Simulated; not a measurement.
In plane-wave PAW HSE06, PbF2 in the fluorite structure (Fm-3m) relaxes to a = 5.952 Å. Pb has 8 nearest neighbours from 2.58 Å (cubic); F has 4 nearest neighbours from 2.58 Å (tetrahedral).

It is gapped at this level: 5.74 eV (indirect). The valence maximum lies at W and the conduction minimum at X (3 equivalent valleys). Gap from HSE06 with spin–orbit coupling: 5.35 eV (at the special points and the edges found without it).

The bulk modulus is 71.4 GPa. Bader charges are Pb +1.66, F -0.83 e.

Measured, for comparison: a (Å) 5.940 [temperature not stated; as given in E. Cadelano, G. Cappellini, The European Physical Journal B (2011), arXiv:1107.5962] against 5.952; B₀ (GPa) 64.0 [temperature not stated; as given in E. Cadelano, G. Cappellini, The European Physical Journal B (2011), arXiv:1107.5962] against 71.4. The calculation is for a static lattice.

Symmetry was held in the HSE06 relaxation. The hybrid was solved on a coarse mesh, the path and, where they were found, the r²SCAN edge points; its band edges are the extreme levels among these. Spin–orbit coupling is left out wherever it is not named.

Potentials: the later of the program's two PAW sets.
